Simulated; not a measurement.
# Equilibrium lattice constant a of some III–V compounds

Method: PBEsol (plane waves, PAW). References are measured values corrected to a static lattice or taken at low temperature (these still hold zero-point motion).

Values in Å.

```tsv
solid	reference	PBEsol	error (%)
zinc-blende AlAs	5.649*	5.675	+0.46
zinc-blende InAs	6.047*	6.087	+0.66
wurtzite AlN	3.111	3.114	+0.10
zinc-blende InSb	6.468*	6.519	+0.79
zinc-blende InP	5.858*	5.878	+0.34
zinc-blende BP	4.525*	4.520	-0.11
zinc-blende GaP	5.439*	5.438	-0.02
zinc-blende GaAs	5.64*	5.659	+0.34
cubic BN	3.593*	3.606	+0.36
zinc-blende AlP	5.451*	5.470	+0.35
```

Over these 10 solids the mean error is +0.33 %, the mean absolute error 0.35 % (median 0.34 %), and the worst case zinc-blende InSb at +0.79 %; the value is too high in 8 of 10 cases.

A star marks references brought to a static lattice; the others are low-temperature values that still hold zero-point motion, which matters most for light elements.

Spin–orbit coupling is left out, also for the solids with elements from indium on (zinc-blende InAs, zinc-blende InSb, zinc-blende InP); its size isn't shown.

Differences are worked out from the printed values.

Caveats: the gap of the solid is closed in this run (zinc-blende InAs, zinc-blende InSb). The program's density-functional and Hartree–Fock values are scalar-relativistic unless marked +SOC, with PAW data made under PBE.

Not in this set, of the III–V compounds with a reference value in our tables and a result at some level: 4 for a reference at room or unstated temperature (zinc-blende BAs, wurtzite GaN, zinc-blende GaN, zinc-blende GaSb); 1 for a high-temperature or high-pressure phase (wurtzite BN). These can be a level's worst cases. At least 3 more with a reference value are held back for tests. Layered and molecular crystals are counted apart.

References as tabulated in Mejia-Rodriguez and Trickey (2018), arXiv:1807.09216; arXiv:1206.3780; Goldzak et al. (2022), arXiv:2208.04865.

The program is a first-principles code.
